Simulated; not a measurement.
# BH3− (doublet): correlated methods under varied settings at a displaced geometry (v1)

Aim: run BH3− (doublet) at one geometry under a spread of methods and options, and see what each costs and gives.

The runs use an electronic-structure code, Gaussian basis; the settings change from run to run.

20 further runs of the same task are left out: 4 for a known fault of the program, 8 that didn't finish, 8 set aside as unsound or not needed.

**1. The system**

The geometry is a PBE0/def2-TZVPD stationary point (not a proven minimum) with its atoms shifted at random (size 0.040 Å).

4 atoms, charge -1, spin multiplicity 2.

Atoms are counted from 1 here; the program's logs count them from 0.

Bond lengths: B1–H2 1.215 Å, B1–H3 1.232 Å, B1–H4 1.261 Å. Angles: H2–B1–H3 117.8°, H2–B1–H4 121.0°, H3–B1–H4 121.0°.

**2. MP2 on ROHF/def2-mTZVP**

Input file in.yaml:

```yaml
crystal:
  periodic: [false, false, false]
  atoms:
    - {symbol: B, position_ang: [0.000681, -0.000538, 0.006476]}
    - {symbol: H, position_ang: [1.215622, -0.002083, -0.001444]}
    - {symbol: H, position_ang: [-0.572711, 1.088225, -0.050858]}
    - {symbol: H, position_ang: [-0.650216, -1.080376, -0.017155]}
basis:
  gaussian: {orbitals: def2-mTZVP}
total_charge: -1
magnetization: {spin_polarized: false, initial_magnetization: 1}
correlation: {method: mp2, electrons: all}
scf: {lower_state_search: light}
```

Run with:

```console
$ dft run in.yaml --threads 1 --pin off --events-out ev --progress --plain --max-ram 2393MiB
```

Log:

```text
Functional definition: HF
  name "HF"
  cite "Fock, Z. Phys. 61, 126 (1930) doi:10.1007/BF01340294"
  parent pbe
  exchange = exact_x
  correlation = 0
284 factors; integrals over basis functions are off by at most 1.1e-3 eV
mean field evaluation 1: about -716.3776 eV, gradient 1.2e1 eV
mean field evaluation 2: about -716.3734 eV, gradient 1.2e1 eV
mean field evaluation 4: about -717.1681 eV, gradient 1.2e0 eV
mean field evaluation 8: about -717.1753 eV, gradient 4.5e-4 eV
mean field -717.17529569 eV, -26.3557059976 hartree, gradient 6.4e-6 eV, S^2 0.750000; 0 other end points of the search recorded, 0 dependent functions left out
mean field evaluation 16: about -717.2398 eV, gradient 1.2e-1 eV
reference -717.17529569 eV, -26.3557059976 hartree; 5, 4 occupied and 23, 24 virtual orbitals, 284 factors
second order -2.83967188 eV of doubles, -0.03483394 eV of singles
Total energy: -720.04980150 eV, -26.4613421380 hartree
```

Wall time 0.18 s (1 thread of Intel Xeon Platinum 8375C at 2.90GHz, shared host).

**3. NEVPT4(SD)(3,3)/def2-SVP**

Changes to in.yaml since step 2:

```diff
@@ -8,6 +8,6 @@
 basis:
-  gaussian: {orbitals: def2-mTZVP}
+  gaussian: {orbitals: def2-SVP, point_charges: [{charge: -0.50, position_ang: [4.378, -0.644, 0.446]}]}
 total_charge: -1
 magnetization: {spin_polarized: false, initial_magnetization: 1}
-correlation: {method: mp2, electrons: all}
-scf: {lower_state_search: light}
+hamiltonian: {pseudopotentials: {relativity: none}}
+correlation: {method: fic_nevpt4_sd, electrons: outside_noble_gas, active_space: {window: {electrons: 3, orbitals: 3}}}
```

Launched as before.

Log:

```text
Functional definition: HF
  name "HF"
  cite "Fock, Z. Phys. 61, 126 (1930) doi:10.1007/BF01340294"
  parent pbe
  exchange = exact_x
  correlation = 0
300 factors; integrals over basis functions are off by at most 1.5e-3 eV
mean field evaluation 1: about -714.0442 eV, gradient 1.1e1 eV
mean field evaluation 2: about -714.0450 eV, gradient 1.1e1 eV
mean field evaluation 4: about -714.7102 eV, gradient 8.0e-1 eV
mean field evaluation 8: about -714.7135 eV, gradient 9.4e-5 eV
mean field -714.71348732 eV, -26.2652362090 hartree, gradient 1.7e-6 eV, S^2 0.750000; 0 other end points of the search recorded, 0 dependent functions left out
reference -714.71348732 eV, -26.2652362090 hartree; 5, 4 occupied and 24, 25 virtual orbitals, 300 factors
state -715.09713208 eV, -26.2793348936 hartree
state -715.09713208 eV, -26.2793348936 hartree; corrected -718.36432372 eV, -26.3994019717 hartree
state -715.08180611 eV, -26.2787716747 hartree
state -715.08180611 eV, -26.2787716747 hartree; corrected -718.36214302 eV, -26.3993218326 hartree
state -715.09713208 eV, -26.2793348936 hartree; corrected -718.36432372 eV, -26.3994019717 hartree
Total energy: -718.36432372 eV, -26.3994019717 hartree
```

Wall time 0.73 s (1 thread of Intel Xeon Platinum 8375C at 2.90GHz, shared host).

From the report: 9 determinants; active occupations 1.98, 1.00, 0.02.

**4. BCCD(T) on ROHF/aug-cc-pVDZ**

Input file in.yaml:

```yaml
crystal:
  periodic: [false, false, false]
  atoms:
    - {symbol: B, position_ang: [0.000681, -0.000538, 0.006476]}
    - {symbol: H, position_ang: [1.215622, -0.002083, -0.001444]}
    - {symbol: H, position_ang: [-0.572711, 1.088225, -0.050858]}
    - {symbol: H, position_ang: [-0.650216, -1.080376, -0.017155]}
basis:
  gaussian: {orbitals: aug-cc-pVDZ}
total_charge: -1
magnetization: {spin_polarized: false, initial_magnetization: 1}
correlation: {method: bccd_t, electrons: outside_noble_gas}
scf: {lower_state_search: off}
```

Launched as before.

Log, shortened:

```text
Functional definition: HF
  name "HF"
  cite "Fock, Z. Phys. 61, 126 (1930) doi:10.1007/BF01340294"
  parent pbe
[...]
479 factors; integrals over basis functions are off by at most 1.0e-3 eV
[...]
mean field -717.35785253 eV, -26.3624148377 hartree, gradient 3.0e-6 eV, S^2 0.750000; 0 other end points of the search recorded, 0 dependent functions left out
1 core orbitals not correlated: weight in the atoms' cores, before any rotation towards them, 1.000 or more for the frozen orbitals, at most 0.000 for the correlated occupied ones
reference -717.35785253 eV, -26.3624148377 hartree; 4, 3 occupied and 45, 46 virtual orbitals, 479 factors
second order -3.13598516 eV of doubles, -0.01758834 eV of singles
cycle   1  -3.67105230 eV  change   -5.2e-1 eV  update   6.7e-2
[...]
cycle  13  -3.86015830 eV  change    2.7e-6 eV  update   1.7e-6
perturbative correction -0.10154526 eV, -0.0037317194 hartree
Total energy: -721.31955608 eV, -26.5080047581 hartree
Checks for a lower state left out: stability, starts, cluster_reference, orbital_swaps, neighbouring_geometries, increment
```

Run time: 2.3 s. Hardware: 1 thread of Intel Xeon Platinum 8375C at 2.90GHz, shared host.

From the report: correlation -3.9617 eV; largest double amplitude 0.03.

**5. CASCI(7,4)/6-31G**

Changes to in.yaml since step 4:

```diff
@@ -8,6 +8,5 @@
 basis:
-  gaussian: {orbitals: aug-cc-pVDZ}
+  gaussian: {orbitals: 6-31G}
 total_charge: -1
 magnetization: {spin_polarized: false, initial_magnetization: 1}
-correlation: {method: bccd_t, electrons: outside_noble_gas}
-scf: {lower_state_search: off}
+correlation: {active_space: {window: {electrons: 7, orbitals: 4}, fixed_orbitals: true}}
```

Launched as before.

Log:

```text
Functional definition: HF
  name "HF"
  cite "Fock, Z. Phys. 61, 126 (1930) doi:10.1007/BF01340294"
  parent pbe
  exchange = exact_x
  correlation = 0
222 factors; integrals over basis functions are off by at most 3.0e-4 eV
mean field evaluation 1: about -715.4663 eV, gradient 1.1e1 eV
mean field evaluation 2: about -715.4621 eV, gradient 1.1e1 eV
mean field evaluation 4: about -716.0822 eV, gradient 6.5e-1 eV
mean field evaluation 8: about -716.0850 eV, gradient 1.4e-6 eV
mean field -716.08496982 eV, -26.3156372609 hartree, gradient 9.0e-7 eV, S^2 0.750000; 0 other end points of the search recorded, 0 dependent functions left out
reference -716.08496982 eV, -26.3156372609 hartree; 5, 4 occupied and 10, 11 virtual orbitals, 222 factors
state -716.08496982 eV, -26.3156372609 hartree
Total energy: -716.08496982 eV, -26.3156372609 hartree
```

It took 0.12 s on 1 thread of Intel Xeon Platinum 8375C at 2.90GHz, shared host.

From the report: 4 determinants; active occupations 2.00, 2.00, 2.00, 1.00. With so small a space the active step adds no correlation: the energy is the mean field's.

**6. CCSD/cc-pVDZ**

Input file in.yaml:

```yaml
crystal:
  periodic: [false, false, false]
  atoms:
    - {symbol: B, position_ang: [0.000681, -0.000538, 0.006476]}
    - {symbol: H, position_ang: [1.215622, -0.002083, -0.001444]}
    - {symbol: H, position_ang: [-0.572711, 1.088225, -0.050858]}
    - {symbol: H, position_ang: [-0.650216, -1.080376, -0.017155]}
basis:
  gaussian: {orbitals: cc-pVDZ}
total_charge: -1
magnetization: {spin_polarized: true, initial_magnetization: 1}
hamiltonian: {xc: {name: PBE0}}
correlation: {method: ccsd, electrons: outside_noble_gas}
scf: {lower_state_search: off}
output: {forces: true}
```

Launched as before.

Log, shortened:

```text
Functional definition: PBE0
  name "PBE0"
  cite "Adamo & Barone, J. Chem. Phys. 110, 6158 (1999) doi:10.1063/1.478522"
  cite "Perdew, Burke & Ernzerhof, Phys. Rev. Lett. 77, 3865 (1996) doi:10.1103/PhysRevLett.77.3865"
  parent pbe
[...]
259 factors; integrals over basis functions are off by at most 1.3e-3 eV
[...]
mean field -722.21125837 eV, -26.5407742128 hartree, gradient 5.8e-6 eV, S^2 0.754636; 0 other end points of the search recorded, 0 dependent functions left out
1 core orbitals not correlated: weight in the atoms' cores, before any rotation towards them, 1.000 or more for the frozen orbitals, at most 0.000 for the correlated occupied ones
reference -716.82258874 eV, -26.3427442565 hartree; 4, 3 occupied and 24, 25 virtual orbitals, 259 factors
second order -3.02992162 eV of doubles, -0.05648940 eV of singles
cycle   1  -3.56085577 eV  change   -4.8e-1 eV  update   4.4e-2
[...]
cycle   9  -3.71334937 eV  change    6.7e-7 eV  update   2.4e-6
[...]
Total energy: -720.53593812 eV, -26.4792073289 hartree
Atom 0 at     0.000681    -0.000538     0.006476 Å, force    -0.543227    -0.335746     0.021348 eV/Å
Atom 1 at     1.215622    -0.002083    -0.001444 Å, force     0.415513    -0.123158    -0.007778 eV/Å
Atom 2 at    -0.572711     1.088225    -0.050858 Å, force    -0.143298    -0.012653    -0.011117 eV/Å
Atom 3 at    -0.650216    -1.080376    -0.017155 Å, force     0.271012     0.471557    -0.002453 eV/Å
Dipole moment:     0.011590     0.007313    -0.013739 e Å
Checks for a lower state left out: starts, cluster_reference, orbital_swaps, neighbouring_geometries, increment
```

Run time: 1.9 s. Hardware: 1 thread of Intel Xeon Platinum 8375C at 2.90GHz, shared host.

From the report: ⟨S²⟩ of the determinant 0.755 (pure doublet: 0.75); correlation -3.7133 eV; T1 0.009; largest double amplitude 0.04. The orbitals are Kohn-Sham ones, so correlation energy and T1 don't compare with those on Hartree-Fock orbitals.

**7. MRCISD+Q(relaxed)(3,5)/def2-SVP**

Input file in.yaml:

```yaml
crystal:
  periodic: [false, false, false]
  atoms:
    - {symbol: B, position_ang: [0.000681, -0.000538, 0.006476]}
    - {symbol: H, position_ang: [1.215622, -0.002083, -0.001444]}
    - {symbol: H, position_ang: [-0.572711, 1.088225, -0.050858]}
    - {symbol: H, position_ang: [-0.650216, -1.080376, -0.017155]}
basis:
  gaussian: {orbitals: def2-SVP}
total_charge: -1
magnetization: {spin_polarized: false, initial_magnetization: 1}
correlation: {method: fic_mrcisd_q_relaxed, electrons: outside_noble_gas, active_space: {window: {electrons: 3, orbitals: 5}}}
```

Same command.

Log, shortened:

```text
Functional definition: HF
  name "HF"
  cite "Fock, Z. Phys. 61, 126 (1930) doi:10.1007/BF01340294"
  parent pbe
[...]
300 factors; integrals over basis functions are off by at most 1.5e-3 eV
[...]
mean field -716.31090071 eV, -26.3239400683 hartree, gradient 1.6e-6 eV, S^2 0.750000; 0 other end points of the search recorded, 0 dependent functions left out
reference -716.31090071 eV, -26.3239400683 hartree; 5, 4 occupied and 24, 25 virtual orbitals, 300 factors
state -717.03340047 eV, -26.3504914445 hartree
contracted CI cycle   1: correlation 0.00000000 eV, 0.0000000000 hartree, residual 1.36e1 eV
contracted CI cycle   2: correlation -2.75619618 eV, -0.1012883414 hartree, residual 2.40e0 eV
contracted CI cycle   3: correlation -2.84597675 eV, -0.1045877165 hartree, residual 7.06e-1 eV
contracted CI cycle   4: correlation -2.85419812 eV, -0.1048898463 hartree, residual 2.28e-1 eV
[...]
contracted CI cycle   4: correlation -2.85974696 eV, -0.1050937623 hartree, residual 2.32e-1 eV
contracted CI cycle   5: correlation -2.86074193 eV, -0.1051303270 hartree, residual 7.76e-2 eV
contracted CI cycle   6: correlation -2.86084350 eV, -0.1051340596 hartree, residual 2.43e-2 eV
contracted CI cycle   7: correlation -2.86085351 eV, -0.1051344273 hartree, residual 8.89e-3 eV
contracted CI cycle   8: correlation -2.86085478 eV, -0.1051344741 hartree, residual 3.04e-3 eV
contracted CI cycle   9: correlation -2.86085494 eV, -0.1051344800 hartree, residual 1.11e-3 eV
state -717.02631136 eV, -26.3502309245 hartree; corrected -720.04341951 eV, -26.4611076039 hartree
state -717.02631136 eV, -26.3502309245 hartree; corrected -720.04341951 eV, -26.4611076039 hartree
the orbitals are reached from a further start. From the first start the search ends at -717.03338122 eV, -26.3504907372 hartree
WARN: the results are in doubt because another end's mean lies 0.007 eV lower, and its corrected mean 0.000 eV higher
Total energy: -720.04341951 eV, -26.4611076039 hartree
In doubt: another end's mean lies 0.007 eV lower, and its corrected mean 0.000 eV higher
```

Run time: 1.8 s. Hardware: 1 thread of Intel Xeon Platinum 8375C at 2.90GHz, shared host.

From the report: 50 determinants; active occupations 1.97, 1.00, 0.02, 0.01, 0.00. Mind the lines of doubt at the end of the log.

**8. CCSDT on ROHF/STO-3G**

Changes to in.yaml since step 7:

```diff
@@ -8,5 +8,6 @@
 basis:
-  gaussian: {orbitals: def2-SVP}
+  gaussian: {orbitals: STO-3G}
 total_charge: -1
 magnetization: {spin_polarized: false, initial_magnetization: 1}
-correlation: {method: fic_mrcisd_q_relaxed, electrons: outside_noble_gas, active_space: {window: {electrons: 3, orbitals: 5}}}
+correlation: {method: ccsdt, electrons: all}
+output: {forces: true}
```

The command is unchanged.

Log, shortened:

```text
Functional definition: HF
  name "HF"
  cite "Fock, Z. Phys. 61, 126 (1930) doi:10.1007/BF01340294"
  parent pbe
[...]
108 factors; integrals over basis functions are off by at most 3.8e-8 eV
[...]
mean field -703.54288083 eV, -25.8547239922 hartree, gradient 5.5e-7 eV, S^2 0.750000; 0 other end points of the search recorded, 0 dependent functions left out
[...]
reference -703.54288083 eV, -25.8547239922 hartree; 5, 4 occupied and 3, 4 virtual orbitals, 108 factors
second order -0.97007933 eV of doubles, -0.05020354 eV of singles
cycle   1  -1.35641516 eV  change   -3.3e-1 eV  update   4.7e-2
[...]
cycle  11  -1.57668552 eV  change    5.2e-8 eV  update   1.2e-7
[...]
Total energy: -705.11956636 eV, -25.9126661163 hartree
Atom 0 at     0.000681    -0.000538     0.006476 Å, force    -0.532011    -0.273659     0.112484 eV/Å
Atom 1 at     1.215622    -0.002083    -0.001444 Å, force    -0.746764    -0.165361    -0.058411 eV/Å
Atom 2 at    -0.572711     1.088225    -0.050858 Å, force     0.373099    -1.083190    -0.014313 eV/Å
Atom 3 at    -0.650216    -1.080376    -0.017155 Å, force     0.905676     1.522210    -0.039760 eV/Å
Dipole moment:     0.004324     0.000428    -0.002380 e Å
```

Wall time 0.76 s (1 thread of Intel Xeon Platinum 8375C at 2.90GHz, shared host).

From the report: correlation -1.5767 eV; T1 0.015; largest double amplitude 0.07.

**9. CCSD on ROHF/def2-SVP**

Changes to in.yaml since step 8:

```diff
@@ -8,6 +8,6 @@
 basis:
-  gaussian: {orbitals: STO-3G}
+  gaussian: {orbitals: def2-SVP}
 total_charge: -1
 magnetization: {spin_polarized: false, initial_magnetization: 1}
-correlation: {method: ccsdt, electrons: all}
+correlation: {method: ccsd, electrons: valence}
 output: {forces: true}
```

Same command.

Log, shortened:

```text
Functional definition: HF
  name "HF"
  cite "Fock, Z. Phys. 61, 126 (1930) doi:10.1007/BF01340294"
  parent pbe
[...]
300 factors; integrals over basis functions are off by at most 1.5e-3 eV
[...]
mean field -716.31090071 eV, -26.3239400683 hartree, gradient 1.6e-6 eV, S^2 0.750000; 0 other end points of the search recorded, 0 dependent functions left out
[...]
1 core orbitals not correlated: weight in the atoms' cores, before any rotation towards them, 1.000 or more for the frozen orbitals, at most 0.000 for the correlated occupied ones
reference -716.31090071 eV, -26.3239400683 hartree; 4, 3 occupied and 24, 25 virtual orbitals, 300 factors
second order -2.94933647 eV of doubles, -0.04579125 eV of singles
cycle   1  -3.48299026 eV  change   -4.9e-1 eV  update   4.7e-2
[...]
cycle   9  -3.64141512 eV  change    1.0e-6 eV  update   2.3e-6
[...]
Total energy: -719.95231583 eV, -26.4577596057 hartree
Atom 0 at     0.000681    -0.000538     0.006476 Å, force    -0.538926    -0.330136     0.030108 eV/Å
Atom 1 at     1.215622    -0.002083    -0.001444 Å, force     0.341896    -0.122580    -0.011970 eV/Å
Atom 2 at    -0.572711     1.088225    -0.050858 Å, force    -0.108915    -0.075886    -0.012347 eV/Å
Atom 3 at    -0.650216    -1.080376    -0.017155 Å, force     0.305944     0.528601    -0.005792 eV/Å
Dipole moment:     0.011513     0.007009    -0.019959 e Å
```

It took 0.97 s on 1 thread of Intel Xeon Platinum 8375C at 2.90GHz, shared host.

From the report: correlation -3.6414 eV; T1 0.016; largest double amplitude 0.05.

**10. BCCD on ROHF/def2-SVP**

Changes to in.yaml since step 9:

```diff
@@ -11,3 +11,4 @@
 magnetization: {spin_polarized: false, initial_magnetization: 1}
-correlation: {method: ccsd, electrons: valence}
+hamiltonian: {pseudopotentials: {relativity: scalar}}
+correlation: {method: bccd, electrons: outside_noble_gas}
 output: {forces: true}
```

The command is unchanged.

Log, shortened:

```text
Functional definition: HF
  name "HF"
  cite "Fock, Z. Phys. 61, 126 (1930) doi:10.1007/BF01340294"
  parent pbe
[...]
300 factors; integrals over basis functions are off by at most 1.5e-3 eV
[...]
mean field -716.47771719 eV, -26.3300704606 hartree, gradient 1.6e-6 eV, S^2 0.750000; 0 other end points of the search recorded, 0 dependent functions left out
[...]
1 core orbitals not correlated: weight in the atoms' cores, before any rotation towards them, 1.000 or more for the frozen orbitals, at most 0.000 for the correlated occupied ones
reference -716.47771719 eV, -26.3300704606 hartree; 4, 3 occupied and 24, 25 virtual orbitals, 300 factors
second order -2.94976466 eV of doubles, -0.04578521 eV of singles
cycle   1  -3.49027042 eV  change   -4.9e-1 eV  update   4.7e-2
[...]
cycle  10  -3.64061882 eV  change   -9.7e-8 eV  update   9.5e-7
[...]
Total energy: -720.11833600 eV, -26.4638607344 hartree
Relativity: scalar
Atom 0 at     0.000681    -0.000538     0.006476 Å, force    -0.538539    -0.329757     0.029044 eV/Å
Atom 1 at     1.215622    -0.002083    -0.001444 Å, force     0.335363    -0.122661    -0.011722 eV/Å
Atom 2 at    -0.572711     1.088225    -0.050858 Å, force    -0.106019    -0.081612    -0.011848 eV/Å
Atom 3 at    -0.650216    -1.080376    -0.017155 Å, force     0.309196     0.534030    -0.005475 eV/Å
Dipole moment:     0.011508     0.007005    -0.019895 e Å
```

It took 1.9 s on 1 thread of Intel Xeon Platinum 8375C at 2.90GHz, shared host.

From the report: correlation -3.6406 eV; largest double amplitude 0.04.

**11. The runs in one table**

Where basis and cores are those of an earlier UCCSDT(Q)/aug-cc-pVDZ run (-721.3415 eV), and the state is the same kind, the miss against it is given. † marks a result that the program doubts.

| level | correlated | functions | energy (eV) | from UCCSDT(Q) (meV) | time |
| --- | --- | --- | --- | --- | --- |
| MP2 on ROHF/def2-mTZVP | all | 28 | -720.0498 |  | 0.18 s |
| NEVPT4(SD)(3,3)/def2-SVP (beside a point charge) | outside noble gas | 29 | -718.3643 |  | 0.73 s |
| BCCD(T) on ROHF/aug-cc-pVDZ | outside noble gas | 50 | -721.3196 | 21.9 | 2.3 s |
| CASCI(7,4)/6-31G |  | 15 | -716.0850 |  | 0.12 s |
| CCSD/cc-pVDZ (on PBE0 orbitals) | outside noble gas | 29 | -720.5359 |  | 1.9 s |
| MRCISD+Q(relaxed)(3,5)/def2-SVP † | outside noble gas | 29 | -720.0434 |  | 1.8 s |
| CCSDT on ROHF/STO-3G | all | 8 | -705.1196 |  | 0.76 s |
| CCSD on ROHF/def2-SVP | valence | 29 | -719.9523 |  | 0.97 s |
| BCCD on ROHF/def2-SVP (relativity set) | outside noble gas | 29 | -720.1183 |  | 1.9 s |

**12. Results**

| quantity | value |
| --- | --- |
| runs | 9 |
| quickest | CASCI(7,4)/6-31G, 0.12 s |
| slowest | BCCD(T) on ROHF/aug-cc-pVDZ, 2.3 s |

In words: Total energies in different bases, with other cores or another treatment of relativity can't be set against each other. BCCD(T) on ROHF/aug-cc-pVDZ took 19 times as long as CASCI(7,4)/6-31G; the jobs differ in more than the method.
